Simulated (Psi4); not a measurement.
# wB97X-V/6-31G(d) (spherical functions) run of C5H6 (cyclopentadiene)

Aim: the vertical singlet–triplet gap of C5H6 (cyclopentadiene) at wB97X-V/6-31G* (spherical functions), from 2 runs. 

The calculation is run with Psi4 1.11.

1 further run of the same task is left out (set aside as unsound or not needed).

**Experimental background.**

From NIST CCCBDB, for the gas: dipole moment 0.42 D.

How close the calculation comes is told below.

## (1) The structure to begin with

C5H6: 11 atoms, total charge 0, spin state singlet. SMILES: `C1=CCC=C1`. Geometry: relaxed at PBE0-D4/def2-TZVP.

Bond lengths: C1–C2 1.342 Å, C2–C3 1.493 Å, C3–C4 1.493 Å, C1–C5 1.460 Å, C4–C5 1.342 Å, C1–H6 1.082 Å, C2–H7 1.081 Å, C3–H8 1.098 Å, C3–H9 1.098 Å, C4–H10 1.081 Å, C5–H11 1.082 Å. Some angles: C1–C2–C3 109.1°, C2–C1–C5 109.2°, C2–C3–C4 103.4°, C3–C4–C5 109.1°, C1–C5–C4 109.2°, C1–C2–H7 126.8°, C3–C2–H7 124.1°, C2–C1–H6 126.1°, C5–C1–H6 124.7°, C2–C3–H8 112.0°.

## (2) A single-point energy at wB97X-V/6-31G(d) (spherical functions)

calc.in

```
memory 1.6 GB

molecule mol {
  0 1
  C
  C 1 1.342102
  C 2 1.492525 1 109.07133
  C 3 1.492526 2 103.42467 1 0.03115
  C 4 1.342102 3 109.07015 2 -0.01613
  H 1 1.082399 2 126.12314 3 179.96543
  H 2 1.08126 1 126.81231 6 -0.01179
  H 3 1.097976 2 111.96016 7 59.28818
  H 3 1.098072 8 105.79836 2 122.18419
  H 4 1.081241 5 126.81204 1 179.97972
  H 5 1.082452 4 126.12143 10 0.0085
  symmetry c1
  no_reorient
  no_com
}

set {
  basis                6-31G*
  puream               true
  e_convergence        1e-09
  d_convergence        1e-08
  scf_type             pk
  dft_radial_points    99
  dft_spherical_points 590
}

energy_value, wavefunction = energy('wb97x-v', return_wfn=True)
```

Started as:

```bash
$ psi4 calc.in calc.out -n 1
```

calc.out:

```text
[...]
  Running in c1 symmetry.
[...]
  Nuclear repulsion =  157.413910883216829
[...]
  Multiplicity = 1
[...]
  Nalpha       = 18
  Nbeta        = 18
[...]
    Number of basis functions: 82
[...]
   @RKS iter   1:  -193.90195038368455   -4.08535e-01   5.92410e-03 DIIS/ADIIS
[...]
   @RKS iter  11:  -194.04118878367623   -8.61178e-12   5.71677e-09 DIIS
[...]
    Orbital Energies [Eh]
    ---------------------
    Doubly Occupied:
       1A    -10.274455     2A    -10.267873     3A    -10.267715
       4A    -10.266973     5A    -10.266919     6A     -0.988981
       7A     -0.828500     8A     -0.828311     9A     -0.663879
      10A     -0.642109    11A     -0.625945    12A     -0.544493
      13A     -0.496288    14A     -0.471244    15A     -0.456358
      16A     -0.455303    17A     -0.394206    18A     -0.306269
[...]
  @RKS Final Energy:  -194.04118878367623
   => Energetics <=
    Nuclear Repulsion Energy =            157.4139108832168290
    One-Electron Energy =                -571.5030356731714392
    Two-Electron Energy =                 240.0223960948974309
    DFT Exchange-Correlation Energy =     -20.1131915952691820
    Empirical Dispersion Energy =           0.0000000000000000
    VV10 Nonlocal Energy =                  0.1387315066501275
    Total Energy =                       -194.0411887836762332
[...]
 Multipole Moments:
 ------------------------------------------------------------------------------------
     Multipole            Electronic (a.u.)      Nuclear  (a.u.)        Total (a.u.)
 ------------------------------------------------------------------------------------
 L = 1.  Multiply by 2.5417464519 to convert [e a0] to [Debye]
 Dipole X            :          0.0003541           -0.0006390           -0.0002849
 Dipole Y            :          0.3469471           -0.4048860           -0.0579389
 Dipole Z            :         -0.9953705            1.1616506            0.1662802
 Magnitude           :                                                    0.1760855
[...]
```

It took 2.6 min on 1 thread of Intel Xeon 6975P-C (Granite Rapids), shared host; peak memory 1.1 GiB.

## (3) The triplet at the same level

job.dat

```
memory 1.6 GB

molecule m {
  0 3
  C     -1.190900     0.435600    -0.253200
  C     -0.728000     0.015400     0.934400
  C      0.696000    -0.404800     0.781800
  C      0.975900    -0.162000    -0.664000
  C     -0.129400     0.325400    -1.248800
  H     -2.189500     0.800700    -0.455900
  H     -1.275300    -0.023600     1.866100
  H      0.845500    -1.456900     1.058000
  H      1.366100     0.173100     1.432000
  H      1.927600    -0.357200    -1.138600
  H     -0.232600     0.597500    -2.291400
  symmetry c1
}

set {
  reference            uks
  puream               true
  e_convergence        1e-09
  d_convergence        1e-08
  scf_type             pk
  dft_radial_points    99
  dft_spherical_points 590
  maxiter              200
}

e, wfn = energy('wb97x-v/6-31G*', return_wfn=True)
```

Started as:

```bash
$ psi4 -i job.dat -o job.out -n 1
```

job.out:

```text
[...]
  Running in c1 symmetry.
[...]
  Nuclear repulsion =  157.413912324004343
[...]
  Multiplicity = 3
[...]
  Nalpha       = 19
  Nbeta        = 17
[...]
    Number of basis functions: 82
[...]
   @UKS iter   1:  -193.78914239003339   -2.95727e-01   5.58768e-03 ADIIS/DIIS
[...]
   @UKS iter  13:  -193.91535592291777   -3.80851e-12   5.04334e-09 DIIS
[...]
   @S^2 Observed:                2.005771956E+00
[...]
    Orbital Energies [Eh]
    ---------------------
    Alpha Occupied:
       1A    -10.276271     2A    -10.276000     3A    -10.272724
       4A    -10.272702     5A    -10.269824     6A     -1.005781
       7A     -0.854637     8A     -0.830467     9A     -0.674879
      10A     -0.652287    11A     -0.633497    12A     -0.554185
      13A     -0.509072    14A     -0.480184    15A     -0.461071
      16A     -0.458791    17A     -0.425942    18A     -0.359967
      19A     -0.177963
    Alpha Virtual:
      20A      0.147355    21A      0.205884    22A      0.245999
      23A      0.261639    24A      0.268666    25A      0.270956
[...]
  @UKS Final Energy:  -193.91535592291777
   => Energetics <=
    Nuclear Repulsion Energy =            157.4139123240043432
    One-Electron Energy =                -571.2249051305329886
    Two-Electron Energy =                 239.8956542268883254
    DFT Exchange-Correlation Energy =     -20.1388663269398727
    Empirical Dispersion Energy =           0.0000000000000000
    VV10 Nonlocal Energy =                  0.1388489836624291
    Total Energy =                       -193.9153559229177688
[...]
 Multipole Moments:
 ------------------------------------------------------------------------------------
     Multipole            Electronic (a.u.)      Nuclear  (a.u.)        Total (a.u.)
 ------------------------------------------------------------------------------------
 L = 1.  Multiply by 2.5417464519 to convert [e a0] to [Debye]
 Dipole X            :         -0.7579410            0.7609226            0.0029815
 Dipole Y            :          0.4390808           -0.4410810           -0.0020001
 Dipole Z            :         -0.8567171            0.8601215            0.0034044
 Magnitude           :                                                    0.0049477
[...]
```

Run time: 3.9 min. Hardware: 1 thread of Intel Xeon 6975P-C (Granite Rapids), shared host; peak memory 1 GiB.

## (4) Results

Level: wB97X-V/6-31G* (spherical functions).

| quantity | value |
| --- | --- |
| singlet: total energy | -194.04119 Eh |
| singlet: dipole moment | 0.45 D |
| singlet: HOMO energy | -8.33 eV |
| singlet: LUMO energy | 2.19 eV |
| singlet: HOMO–LUMO gap | 10.52 eV |
| triplet: total energy | -193.91536 Eh |
| triplet: dipole moment | 0.01 D |
| triplet: HOMO energy (highest over α and β) | -4.84 eV |
| triplet: LUMO energy (lowest over α and β) | -1.20 eV |
| triplet: ⟨S²⟩ | 2.006 |
| vertical energy of the triplet above the singlet | 3.424 eV |

In words: At this shape the triplet lies 3.42 eV (330 kJ/mol) above the singlet. At wB97X-V/6-31G*: The measured dipole moment is 0.42 D (NIST CCCBDB); the computed value is 0.03 D (7 %) too high.
